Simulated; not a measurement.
# One shape, several levels: SO2 (sulfur dioxide)

Aim: a comparison of 6 runs (BHLYP/STO-3G, BLYP/STO-3G, revPBE/STO-3G, MP2/STO-3G, UCCSD(T)/STO-3G, FCI/STO-3G) of SO2 (sulfur dioxide). 

Program for the calculation: unnamed code.

57 further runs of the same task are left out: 19 that didn't finish, 38 set aside as unsound or not needed.

**What is known from experiment.**

In its ground state SO$_2$ is a bent molecule with two equivalent, short S–O bonds of multiple-bond character, whose motions are a symmetric stretch $\nu_1$, a bend $\nu_2$ and an antisymmetric stretch $\nu_3$.

For the ground state, FTIR absorption of 1000 µL/L SO$_2$ in SF$_6$ at about atmospheric pressure has its characteristic peak at $1360$ cm$^{-1}$ [2]. The source calls this the symmetrical stretch [2], but the position is that of $\nu_3$; $\nu_1$ lies well below it. The monomer in its stable site in solid argon at 10 K has $\nu_3$ at $1355.0$ cm$^{-1}$ [3], and the small difference may come from the matrix.

Most of the values here are for the excited $\tilde{C}\,^1B_2$ state. Its 0–0 origin, from rotationally resolved UV spectra of earlier work, is $42573.450 \pm 0.004$ cm$^{-1}$ (uncertainties for this state are $2\sigma$) [1]. This origin includes the change in zero-point energy, which puts it roughly 700 cm$^{-1}$ below the difference between the potential minima. The same earlier work gives $\nu_2 = 377.483 \pm 0.004$ cm$^{-1}$, and a Coriolis-deperturbed fit based on earlier data gives $\nu_1 = 960.047 \pm 0.019$ cm$^{-1}$ [1].

IR-UV double resonance fluorescence in a supersonic jet places the $\nu_3$ fundamental at $212.576 \pm 0.006$ cm$^{-1}$ and the deperturbed levels $(0,0,3)$ and $(0,0,5)$ at $890.943 \pm 0.011$ and $1595.795 \pm 0.013$ cm$^{-1}$ [1]. The step from one to three quanta is thus 678 cm$^{-1}$, more than three times the fundamental, so no harmonic ladder describes this mode. Combination levels include $(0,1,1)$ at $582.196 \pm 0.010$ cm$^{-1}$, also deperturbed, and $(1,0,1)$ at $1261.311 \pm 0.007$ cm$^{-1}$ [1].

The effective rotational constants of the $\tilde{C}$ zero-point level, again from earlier work, are $A = 1.15050 \pm 0.00009$, $B = 0.34751 \pm 0.00005$ and $C = 0.26537 \pm 0.00004$ cm$^{-1}$ [1]. With one quantum of $\nu_3$ they become $1.1474 \pm 0.0016$, $0.3444 \pm 0.0005$ and $0.2614 \pm 0.0004$ cm$^{-1}$ [1].

In the absorption band between 190 and 220 nm, trace SO$_2$ in SF$_6$ has a peak at $205.79$ nm, located from the common zero of first-derivative spectra taken with an excimer lamp [4]. It is a single vibronic feature and not a vertical excitation energy.

Double ionisation of an effusive jet by $40.81$ eV photons, followed by electron and ion coincidences, yields O$_2^+$ + S$^+$ with an onset at about $35.3$ eV and peak intensity at about $36.2$ eV [5]. The channel arises from dication states in the region of $^3B_1$, $^1B_1$ and $^1B_2$, and its onset is well above the thermodynamic threshold for ground-state products [5].

Sources

[1] "Observation of b$_2$ symmetry vibrational levels of the SO$_2$ $\tilde{\mbox{C}}$ $^1$B$_2$ state: Vibrational level staggering, Coriolis interactions, and rotation-vibration constants" (2016, arXiv:1604.06817)
[2] "Electrochemical and Infrared Absorption Spectroscopy Detection of SF6 Decomposition Products" (2017, doi:10.3390/s17112627)
[3] "Structure and IR Spectroscopic Properties of HNCO Complexes with SO2 Isolated in Solid Argon" (2021, doi:10.3390/molecules26216441)
[4] "Application of Excimer Lamp in Quantitative Detection of SF6 Decomposition Component SO2" (2021, doi:10.3390/s21248165)
[5] "Abiotic molecular oxygen production -- ionic pathway from sulphur dioxide" (2021, arXiv:2108.12672)

The runs below aren't set against these values.

## Step 1: The molecule

The species is SO2 (3 atoms), meant as a singlet with charge 0. As SMILES, `O=S=O`. The O3–S2 distance was set to 2.862 Å, away from the relaxed value. At this shape a bond of the SMILES string is far longer than usual.

Bond lengths: O1–S2 1.431 Å. A long bond or contact: S2–O3 2.862 Å.

## Step 2: The energy at BHLYP/STO-3G (run 1)

molecule.yaml reads:

```yaml
crystal:
  periodic: [false, false, false]
  atoms:
    - symbol: O
      position_ang: [-1.409800, 2.006559, -0.545440]
    - symbol: S
      position_ang: [-0.165860, 1.718039, 0.100860]
    - symbol: O
      position_ang: [0.704900, -1.003280, 0.272720]
basis:
  gaussian:
    orbitals: STO-3G
magnetization:
  spin_polarized: false
accuracy: high
hamiltonian:
  xc: {name: BHLYP}
```

On the command line:

```console
$ dft run molecule.yaml --threads 1 --pin off --max-ram 3480MiB --events-out events.jsonl --progress --plain --runs-dir runs
```

Log:

```text
Warning: RAYON_NUM_THREADS=1 ignored (pool sized by the plan → 1); use --threads N
Functional definition: BHLYP
  name "BHLYP"
  parameter a = 0.5
  exchange = (1 - a)*b88_x + a*exact_x
  correlation = lyp_c
307 factors; integrals over basis functions are off by at most 2.4e-8 eV
mean field evaluation 1: about -14700.3929 eV, gradient 2.9e1 eV
mean field evaluation 2: about -14507.2427 eV, gradient 1.9e1 eV
mean field evaluation 4: about -14647.6210 eV, gradient 1.2e2 eV
mean field evaluation 8: about -14740.3260 eV, gradient 4.5e0 eV
mean field evaluation 16: about -14740.6340 eV, gradient 2.0e0 eV
mean field evaluation 32: about -14740.5746 eV, gradient 1.8e0 eV
mean field -14740.72483349 eV, -541.7116460086 hartree, gradient 1.4e-8 eV, S^2 0.000000; 4 other end points of the search recorded, 0 dependent functions left out
reference -14740.72484732 eV, -541.7116465170 hartree; 16, 16 occupied and 3, 3 virtual orbitals, 307 factors
Total energy: -14740.72484732 eV, -541.7116465170 hartree
```

Wall time 1.8 s (1 thread of Arm Neoverse V1, shared host).

## Step 3: The energy at BLYP/STO-3G (run 2)

Edit molecule.yaml of step 2 so:

```diff
@@ -10,8 +10,4 @@
 basis:
-  gaussian:
-    orbitals: STO-3G
-magnetization:
-  spin_polarized: false
+  gaussian: {orbitals: STO-3G}
+hamiltonian: {xc: {name: BLYP}}
 accuracy: high
-hamiltonian:
-  xc: {name: BHLYP}
```

On the command line:

```console
$ dft run molecule.yaml --threads 1 --pin off --max-ram 3480MiB --events-out events.jsonl --progress --plain --runs-dir runs
```

Log, shortened:

```text
Warning: RAYON_NUM_THREADS=1 ignored (pool sized by the plan → 1); use --threads N
Functional definition: BLYP
  name "BLYP"
[...]
307 factors; integrals over basis functions are off by at most 2.4e-8 eV
[...]
mean field -14741.62959849 eV, -541.7448955090 hartree, gradient 2.6e-8 eV, S^2 0.000000; 8 other end points of the search recorded, 0 dependent functions left out
reference -14741.62962654 eV, -541.7448965398 hartree; 16, 16 occupied and 3, 3 virtual orbitals, 307 factors
Total energy: -14741.62962654 eV, -541.7448965398 hartree
```

Wall time 3.3 s (1 thread of Arm Neoverse V1, shared host).

Run 3 isn't shown in full; the table further down has it.

## Step 4: The energy at MP2/STO-3G (run 4)

in.yaml reads:

```yaml
crystal:
  periodic: [false, false, false]
  atoms:
    - {symbol: O, position_ang: [-1.409800, 2.006559, -0.545440]}
    - {symbol: S, position_ang: [-0.165860, 1.718039, 0.100860]}
    - {symbol: O, position_ang: [0.704900, -1.003280, 0.272720]}
basis:
  gaussian:
    orbitals: STO-3G
accuracy: high
correlation:
  method: mp2
  frozen_orbitals: {O: 1, S: 5}
```

On the command line:

```console
$ dft run in.yaml --threads 1 --pin off --max-ram 3480MiB --events-out events.jsonl --progress --plain --runs-dir runs
```

Log, shortened:

```text
Warning: RAYON_NUM_THREADS=1 ignored (pool sized by the plan → 1); use --threads N
Functional definition: HF
  name "HF"
[...]
307 factors; integrals over basis functions are off by at most 2.4e-8 eV
[...]
mean field -14708.81362032 eV, -540.5389305549 hartree, gradient 2.2e-8 eV, S^2 0.000000; 20 other end points of the search recorded, 0 dependent functions left out; unrestricted orbitals would lower it
[...]
unrestricted determinant -14712.63877256 eV, -540.6795023067 hartree, S^2 1.9898
7 core orbitals not correlated: weight in the atoms' cores, before any rotation towards them, 1.000 or more for the frozen orbitals, at most 0.000 for the correlated occupied ones
reference -14708.81362032 eV, -540.5389305549 hartree; 9, 9 occupied and 3, 3 virtual orbitals, 307 factors
second order -2.95856839 eV of doubles, -0.00000000 eV of singles
WARN: the method's energy lies above the unrestricted determinant's, so it is not that of the lowest state
Total energy: -14711.77218871 eV, -540.6476559379 hartree
```

Run time: 0.64 s. Hardware: 1 thread of Arm Neoverse V1, shared host.

Run 5 isn't shown in full; the table further down has it.

## Step 5: The energy at FCI/STO-3G (run 6)

input.yaml reads:

```yaml
crystal:
  periodic: [false, false, false]
  atoms:
    - {symbol: O, position_ang: [-1.409800, 2.006559, -0.545440]}
    - {symbol: S, position_ang: [-0.165860, 1.718039, 0.100860]}
    - {symbol: O, position_ang: [0.704900, -1.003280, 0.272720]}
basis:
  gaussian: {orbitals: STO-3G}
total_charge: 0
correlation: {method: fci, frozen_orbitals: {O: 1, S: 5}}
accuracy: high
```

On the command line:

```console
$ dft run input.yaml --threads 1 --pin off --max-ram 3480MiB --events-out events.jsonl --progress --plain --runs-dir runs
```

Log, shortened:

```text
Warning: RAYON_NUM_THREADS=1 ignored (pool sized by the plan → 1); use --threads N
[... 2 set-up lines as earlier in the session ...]
[...]
307 factors; integrals over basis functions are off by at most 2.4e-8 eV
[...]
mean field -14708.81362032 eV, -540.5389305549 hartree, gradient 2.2e-8 eV, S^2 0.000000; 20 other end points of the search recorded, 0 dependent functions left out; unrestricted orbitals would lower it
[...]
determinant -14708.81362032 eV, -540.5389305549 hartree, with singles and doubles -14712.68238005 eV, -540.6811048525 hartree
determinant -14708.69052938 eV, -540.5344070461 hartree, with singles and doubles -14712.66969452 eV, -540.6806386679 hartree
determinant -14708.69037923 eV, -540.5344015284 hartree, with singles and doubles -14712.65148948 eV, -540.6799696452 hartree
determinant -14708.54843760 eV, -540.5291852696 hartree, with singles and doubles -14712.75075832 eV, -540.6836177075 hartree
determinant -14708.81362032 eV, -540.5389305549 hartree, with singles and doubles -14713.02131803 eV, -540.6935605936 hartree
determinant -14708.69052938 eV, -540.5344070461 hartree, with singles and doubles -14712.98450575 eV, -540.6922077672 hartree
determinant -14708.69037923 eV, -540.5344015284 hartree, with singles and doubles -14712.97482945 eV, -540.6918521696 hartree
determinant -14708.54843760 eV, -540.5291852696 hartree, with no singles and doubles
unrestricted determinant -14712.63877256 eV, -540.6795023067 hartree, S^2 1.9898
7 core orbitals not correlated: weight in the atoms' cores, before any rotation towards them, 1.000 or more for the frozen orbitals, at most 0.000 for the correlated occupied ones
reference -14708.81362032 eV, -540.5389305549 hartree; 9, 9 occupied and 3, 3 virtual orbitals, 307 factors
state -14716.72758385 eV, -540.8297633501 hartree
Total energy: -14716.72758385 eV, -540.8297633501 hartree
```

Run time: 2.2 s. Hardware: 1 thread of Arm Neoverse V1, shared host.

## Step 6: The series

```tsv
run	level	frozen core orbitals	energy (Eh)	wall time
1	BHLYP/STO-3G	–	-541.711647	1.8 s
2	BLYP/STO-3G	–	-541.744897	3.3 s
3	revPBE/STO-3G	–	-541.720960	3.3 s
4	MP2/STO-3G	7	-540.647656	0.64 s
5	UCCSD(T)/STO-3G	7	-540.828135	1.7 s
6	FCI/STO-3G	7	-540.829763	2.2 s
```

## Step 7: Outcome

```
                                          quantity          value
                               run 6: total energy  -540.82976 Eh
run 6: correlation energy (7 core orbitals frozen)     -290.8 mEh
```

What this shows: Against full CI in this basis: MP2 +182.1 mEh; UCCSD(T) +1.6 mEh. Totals of different functionals can't be ranked against each other. In run 4 the log says that unrestricted orbitals would lower the reference, so the values rest on an unstable closed-shell determinant (other closed-shell runs at this shape may share the fault). In runs 1, 2, 3, 4, 5, 6 the basis is minimal, so the values are rough. Spin contamination of the reference: run 5 ⟨S²⟩ = 2.00. Where it is this large, the reference is a mixture of spin states, and values that rest on it are in doubt. All runs together took 13 s, the longest 3.3 s.
